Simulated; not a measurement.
With PBEsol (plane waves, PAW), Pt in the fcc (Cu type) structure (Fm-3m) relaxes to a = 3.918 Å. Pt has 12 nearest neighbours from 2.77 Å (cuboctahedral).

Electronic character: metallic (no gap).

Measured, for comparison: a (Å) 3.913 [static lattice; 0 K; as given in Daniel Mejia-Rodriguez, S. B. Trickey, Physical review. B. (2018), arXiv:1807.09216] against 3.918. The calculation is for a static lattice.

The cell was relaxed with PBEsol under the symmetry of its start. The run is not spin-polarised. Scalar-relativistic: spin–orbit coupling is off unless named, which matters more the heavier the elements.

Potentials: the earlier of the program's two PAW sets. The files were generated under PBE; for other functionals the program regenerates the frozen cores, and for LDA and PBEsol the local potential too.
